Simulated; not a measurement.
According to LDA in a plane-wave PAW code, Si2W in the MoSi2 or CaC2 type structure (I4/mmm) relaxes to a = 3.185 Å, c = 7.772 Å. Its formation energy from the elements is -0.44 eV/atom, with no fitted shifts.

Electronic character: metallic (no gap).

The bulk modulus is 238 GPa. The highest mode at Γ lies at 451 cm⁻¹.

Measured, for comparison: a (Å) 3.214 [temperature not stated; as given in Orest Pavlosiuk, Przemysław Wojciech Swatek, Jian-Ping Wang et al., Physical review. B. (2022), arXiv:2202.05362] against 3.185; c (Å) 7.831 [temperature not stated; as given in Orest Pavlosiuk, Przemysław Wojciech Swatek, Jian-Ping Wang et al., Physical review. B. (2022), arXiv:2202.05362] against 7.772; ΔH_f (eV/atom) -0.28 [room temperature; 298 K; as given in Amanda Wang, Ryan Kingsbury, Matthew McDermott et al., Scientific Reports (2021), doi:10.1038/s41598-021-94550-5] against -0.44. The calculation is for a static lattice.

The LDA relaxation kept the symmetry of its start; of distortions, only those at the zone centre were tested. The run is not spin-polarised. As this level gives no gap, phonon frequencies hold no LO–TO term and depend on the k-mesh and smearing (Fermi–Dirac, 0.1 eV here). The references are the lowest solids computed at this level, not always the standard phases. Spin–orbit coupling is left out wherever it is not named.

Potentials: the later of the program's two PAW sets.
